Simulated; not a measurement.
# AlH₃O (singlet): correlated methods under varied settings at distance Al1–O2 = 2.045 Å

What do other methods and options give for AlH₃O (singlet) at this geometry, and how long do they take?

Program: an electronic-structure code, Gaussian basis. Level of theory: the settings change from run to run. These are calculated values, not measurements.

23 further runs of the same task are left out: 2 for a mislabelled method, 10 for a known fault of the program, 7 that didn't finish, 4 set aside as unsound or not needed.

### 1 The geometry

The geometry derives from a PBE0/def2-TZVP stationary point (not a proven minimum). One bond is set to the value named and the two fragments are kept rigid.

5 atoms, charge 0, spin multiplicity 1.

Atoms are counted from 1 here; the program's logs count them from 0.

Bond lengths: Al1–O2 2.045 Å, Al1–H3 1.581 Å, Al1–H4 1.581 Å, O2–H5 0.944 Å. Angles: O2–Al1–H3 118.7°, O2–Al1–H4 118.7°, H3–Al1–H4 122.6°, Al1–O2–H5 180.0°.

As a file:

```xyz
5
AlH3O
Al    0.0000    0.0000    0.7434
O     0.0000    0.0000   -1.3016
H     0.0000    1.3868    1.5034
H     0.0000   -1.3868    1.5034
H     0.0000    0.0000   -2.2458
```

### 2 CASSCF(2,2)/6-31G*

in.yaml

```yaml
crystal:
  periodic: [false, false, false]
  atoms:
    - {symbol: Al, position_ang: [0.000000, 0.000000, 0.743394]}
    - {symbol: O, position_ang: [0.000000, 0.000000, -1.301606]}
    - {symbol: H, position_ang: [0.000000, 1.386849, 1.503405]}
    - {symbol: H, position_ang: [0.000000, -1.386849, 1.503405]}
    - {symbol: H, position_ang: [0.000000, 0.000000, -2.245831]}
basis:
  gaussian: {orbitals: "6-31G*"}
correlation: {active_space: {window: {electrons: 2, orbitals: 2}, states: [{multiplicity: 1, weights: [0.5, 0.5]}]}}
output: {forces: true}
```

On the command line:

```bash
$ dft run in.yaml --threads 1 --pin off --events-out ev --progress --plain --max-ram 2393MiB
```

The program printed:

```text
Functional definition: HF
  name "HF"
  cite "Fock, Z. Phys. 61, 126 (1930) doi:10.1007/BF01340294"
  parent pbe
  exchange = exact_x
  correlation = 0
684 factors; integrals over basis functions are off by at most 1.8e-7 eV
mean field evaluation 1: about -8663.3178 eV, gradient 3.9e1 eV
mean field evaluation 2: about -8663.3227 eV, gradient 3.9e1 eV
mean field evaluation 4: about -8666.3604 eV, gradient 1.9e0 eV
mean field evaluation 8: about -8666.3783 eV, gradient 4.2e-4 eV
mean field -8666.37830610 eV, -318.4835284671 hartree, gradient 1.0e-6 eV, S^2 0.000000; 0 other end points of the search recorded, 0 dependent functions left out
reference -8666.37830610 eV, -318.4835284671 hartree; 12, 12 occupied and 28, 28 virtual orbitals, 684 factors
state -8665.74192598 eV, -318.4601419289 hartree
state -8661.55009685 eV, -318.3060950497 hartree
the calculation of the forces begins
Total energy: -8663.64601141 eV, -318.3831184893 hartree
Atom 0 at     0.000000     0.000000     0.743394 Å, force    -0.000000     0.000000    -1.778591 eV/Å
Atom 1 at     0.000000     0.000000    -1.301606 Å, force     0.000000    -0.000000     2.955639 eV/Å
Atom 2 at     0.000000     1.386849     1.503405 Å, force    -0.000000     0.036938    -0.531437 eV/Å
Atom 3 at     0.000000    -1.386849     1.503405 Å, force     0.000000    -0.036938    -0.531437 eV/Å
Atom 4 at     0.000000     0.000000    -2.245831 Å, force     0.000000     0.000000    -0.114175 eV/Å
Dipole moment:     0.000000     0.000000    -0.502078 e Å
```

Wall time 0.69 s (1 thread of Arm Neoverse V2, shared host).

From the report: 4 determinants; active occupations (of the averaged states) 1.50, 0.50.

### 3 CCSD/cc-pVDZ

Changes to in.yaml since step 2:

```diff
@@ -9,4 +9,5 @@
 basis:
-  gaussian: {orbitals: "6-31G*"}
-correlation: {active_space: {window: {electrons: 2, orbitals: 2}, states: [{multiplicity: 1, weights: [0.5, 0.5]}]}}
-output: {forces: true}
+  gaussian: {orbitals: cc-pVDZ}
+magnetization: {spin_polarized: false}
+hamiltonian: {xc: {name: r2SCAN}}
+correlation: {method: ccsd, electrons: all}
```

Same command.

The program printed (excerpt; [...] marks lines left out):

```text
Functional definition: r2SCAN
  name "r2SCAN"
  cite "Furness, Kaplan, Ning, Perdew & Sun, J. Phys. Chem. Lett. 11, 8208 (2020) doi:10.1021/acs.jpclett.0c02405"
  cite "Furness, Kaplan, Ning, Perdew & Sun, J. Phys. Chem. Lett. 11, 9248 (2020) doi:10.1021/acs.jpclett.0c03077"
  parent r2scan
[...]
437 factors; integrals over basis functions are off by at most 1.4e-3 eV
[...]
mean field -8690.45164427 eV, -319.3682073271 hartree, gradient 3.0e-7 eV, S^2 0.000000; 0 other end points of the search recorded, 0 dependent functions left out
reference -8666.80579843 eV, -318.4992385203 hartree; 12, 12 occupied and 35, 35 virtual orbitals, 437 factors
second order -7.78903436 eV of doubles, -0.28975855 eV of singles
cycle   1  -7.88154500 eV  change    1.9e-1 eV  update   1.1e-1
[...]
cycle   9  -8.26272784 eV  change   -2.1e-5 eV  update   2.7e-5
Total energy: -8675.06852627 eV, -318.8028881678 hartree
```

Wall time 2.2 s (1 thread of Arm Neoverse V2, shared host).

From the report: correlation -8.2627 eV; T1 0.011; largest double amplitude 0.04. The orbitals are Kohn-Sham ones, so correlation energy and T1 don't compare with those on Hartree-Fock orbitals.

### 4 CCSD on UHF/cc-pVDZ

Changes to in.yaml since step 3:

```diff
@@ -10,4 +10,4 @@
   gaussian: {orbitals: cc-pVDZ}
-magnetization: {spin_polarized: false}
-hamiltonian: {xc: {name: r2SCAN}}
-correlation: {method: ccsd, electrons: all}
+magnetization: {spin_polarized: true, initial_magnetization: 0}
+correlation: {method: ccsd, electrons: outside_noble_gas}
+output: {forces: true}
```

Same command.

The program printed (excerpt; [...] marks lines left out):

```text
Functional definition: HF
  name "HF"
  cite "Fock, Z. Phys. 61, 126 (1930) doi:10.1007/BF01340294"
  parent pbe
[...]
437 factors; integrals over basis functions are off by at most 1.4e-3 eV
[...]
mean field -8667.17687124 eV, -318.5128751945 hartree, gradient 9.7e-7 eV, S^2 0.000000; 0 other end points of the search recorded, 0 dependent functions left out
6 core orbitals not correlated: weight in the atoms' cores, before any rotation towards them, 1.000 or more for the frozen orbitals, at most 0.000 for the correlated occupied ones
reference -8667.17687124 eV, -318.5128751945 hartree; 6, 6 occupied and 35, 35 virtual orbitals, 437 factors
second order -7.16227891 eV of doubles, -0.00000000 eV of singles
cycle   1  -7.40235895 eV  change   -2.4e-1 eV  update   8.7e-2
[...]
cycle  12  -7.72294893 eV  change   -2.7e-6 eV  update   1.7e-6
[...]
Total energy: -8674.89982017 eV, -318.7966883329 hartree
Atom 0 at     0.000000     0.000000     0.743394 Å, force     0.000000    -0.000000    -4.556117 eV/Å
Atom 1 at     0.000000     0.000000    -1.301606 Å, force     0.000000    -0.000000     5.492710 eV/Å
Atom 2 at     0.000000     1.386849     1.503405 Å, force    -0.000000    -0.004206    -0.239872 eV/Å
Atom 3 at     0.000000    -1.386849     1.503405 Å, force    -0.000000     0.004206    -0.239872 eV/Å
Atom 4 at     0.000000     0.000000    -2.245831 Å, force     0.000000     0.000000    -0.456848 eV/Å
Dipole moment:     0.000000     0.000000     0.139436 e Å
```

It took 2.1 s on 1 thread of Arm Neoverse V2, shared host.

From the report: ⟨S²⟩ of the determinant 0.000 (pure singlet: 0.00); correlation -7.7229 eV; T1 0.020; largest double amplitude 0.04.

### 5 HF/6-31G*

Changes to in.yaml since step 4:

```diff
@@ -9,5 +9,6 @@
 basis:
-  gaussian: {orbitals: cc-pVDZ}
+  gaussian: {orbitals: "6-31G*"}
 magnetization: {spin_polarized: true, initial_magnetization: 0}
-correlation: {method: ccsd, electrons: outside_noble_gas}
-output: {forces: true}
+hamiltonian: {xc: hf}
+accuracy: high
+output: {orbitals: {seedname: orbitals}}
```

The command is unchanged.

The program printed:

```text
Functional definition: HF
  name "HF"
  cite "Fock, Z. Phys. 61, 126 (1930) doi:10.1007/BF01340294"
  parent pbe
  exchange = exact_x
  correlation = 0
762 factors; integrals over basis functions are off by at most 3.5e-9 eV
mean field evaluation 1: about -8663.2870 eV, gradient 2.7e1 eV
mean field evaluation 2: about -8663.3083 eV, gradient 2.7e1 eV
mean field evaluation 4: about -8666.3546 eV, gradient 1.4e0 eV
mean field evaluation 8: about -8666.3783 eV, gradient 5.8e-4 eV
mean field -8666.37830615 eV, -318.4835284688 hartree, gradient 3.1e-8 eV, S^2 0.000000; 0 other end points of the search recorded, 0 dependent functions left out
reference -8666.37830615 eV, -318.4835284688 hartree; 12, 12 occupied and 28, 28 virtual orbitals, 762 factors
Total energy: -8666.37830615 eV, -318.4835284688 hartree
```

Wall time 0.3 s (1 thread of Arm Neoverse V2, shared host).

From the report: ⟨S²⟩ of the determinant 0.000 (pure singlet: 0.00).

### 6 CASSCF(2,7)/6-31G*

Changes to in.yaml since step 5:

```diff
@@ -10,5 +10,2 @@
   gaussian: {orbitals: "6-31G*"}
-magnetization: {spin_polarized: true, initial_magnetization: 0}
-hamiltonian: {xc: hf}
-accuracy: high
-output: {orbitals: {seedname: orbitals}}
+correlation: {active_space: {window: {electrons: 2, orbitals: 7}}}
```

Same command.

The program printed (excerpt; [...] marks lines left out):

```text
Functional definition: HF
  name "HF"
  cite "Fock, Z. Phys. 61, 126 (1930) doi:10.1007/BF01340294"
  parent pbe
[...]
386 factors; integrals over basis functions are off by at most 8.6e-4 eV
[...]
mean field -8666.37826300 eV, -318.4835268831 hartree, gradient 1.0e-6 eV, S^2 0.000000; 0 other end points of the search recorded, 0 dependent functions left out
reference -8666.37826300 eV, -318.4835268831 hartree; 12, 12 occupied and 28, 28 virtual orbitals, 386 factors
state -8667.07099612 eV, -318.5089843556 hartree
[...]
Total energy: -8667.07099612 eV, -318.5089843556 hartree
```

It took 3.9 s on 1 thread of Arm Neoverse V2, shared host.

From the report: 49 determinants; active occupations 1.98, 0.02, 0.00, 0.00, 0.00, 0.00, 0.00.

### 7 CCSD(T) on UHF/cc-pVDZ

Changes to in.yaml since step 6:

```diff
@@ -9,3 +9,6 @@
 basis:
-  gaussian: {orbitals: "6-31G*"}
-correlation: {active_space: {window: {electrons: 2, orbitals: 7}}}
+  gaussian: {orbitals: cc-pVDZ}
+magnetization: {spin_polarized: true, initial_magnetization: 0}
+correlation: {method: ccsd_t, electrons: valence}
+accuracy: high
+output: {forces: true}
```

The command is unchanged.

The program printed (excerpt; [...] marks lines left out):

```text
Functional definition: HF
  name "HF"
  cite "Fock, Z. Phys. 61, 126 (1930) doi:10.1007/BF01340294"
  parent pbe
[...]
953 factors; integrals over basis functions are off by at most 3.6e-9 eV
[...]
mean field -8667.17695695 eV, -318.5128783442 hartree, gradient 1.5e-8 eV, S^2 0.000000; 0 other end points of the search recorded, 0 dependent functions left out
6 core orbitals not correlated: weight in the atoms' cores, before any rotation towards them, 1.000 or more for the frozen orbitals, at most 0.000 for the correlated occupied ones
reference -8667.17695695 eV, -318.5128783442 hartree; 6, 6 occupied and 35, 35 virtual orbitals, 953 factors
second order -7.16233534 eV of doubles, -0.00000000 eV of singles
cycle   1  -7.40237040 eV  change   -2.4e-1 eV  update   8.7e-2
[...]
cycle  21  -7.72295642 eV  change  -3.1e-10 eV  update   1.0e-9
perturbative correction -0.15600307 eV, -0.0057330072 hartree
[...]
Total energy: -8675.05591644 eV, -318.8024247649 hartree
Atom 0 at     0.000000     0.000000     0.743394 Å, force     0.000000    -0.000000    -4.508443 eV/Å
Atom 1 at     0.000000     0.000000    -1.301606 Å, force    -0.000000     0.000000     5.516547 eV/Å
Atom 2 at     0.000000     1.386849     1.503405 Å, force    -0.000000     0.014650    -0.228957 eV/Å
Atom 3 at     0.000000    -1.386849     1.503405 Å, force    -0.000000    -0.014650    -0.228957 eV/Å
Atom 4 at     0.000000     0.000000    -2.245831 Å, force     0.000000    -0.000000    -0.550190 eV/Å
Dipole moment:     0.000000     0.000000     0.112581 e Å
```

Wall time 7.5 s (1 thread of Arm Neoverse V2, shared host); peak memory 0.25 GiB.

From the report: ⟨S²⟩ of the determinant 0.000 (pure singlet: 0.00); correlation -7.8790 eV; T1 0.020; largest double amplitude 0.04.

### 8 All runs side by side

Where basis and cores are those of an earlier RCCSDT(Q)/cc-pVDZ run (-8675.0944 eV), and the state is the same kind, the miss against it is given.

```csv
level,correlated,functions,energy (eV),from RCCSDT(Q) (meV),time
"CASSCF(2,2)/6-31G* (mean of several states)",,40,-8663.6460,,0.69 s
CCSD/cc-pVDZ (on r2SCAN orbitals),all,47,-8675.0685,,2.2 s
CCSD on UHF/cc-pVDZ,outside noble gas,47,-8674.8998,194.5,2.1 s
HF/6-31G*,,40,-8666.3783,,0.3 s
"CASSCF(2,7)/6-31G*",,40,-8667.0710,,3.9 s
CCSD(T) on UHF/cc-pVDZ,valence,47,-8675.0559,38.5,7.5 s
```

### 9 Summary of results

```
quantity                          value
    runs                              6
quickest               HF/6-31G*, 0.3 s
 slowest  CCSD(T) on UHF/cc-pVDZ, 7.5 s
```

Total energies in different bases, with other cores or another treatment of relativity can't be set against each other. CCSD(T) on UHF/cc-pVDZ took 25 times as long as HF/6-31G*; the jobs differ in more than the method. Among the correlated runs with a miss given, it spans +38 to +195 meV.
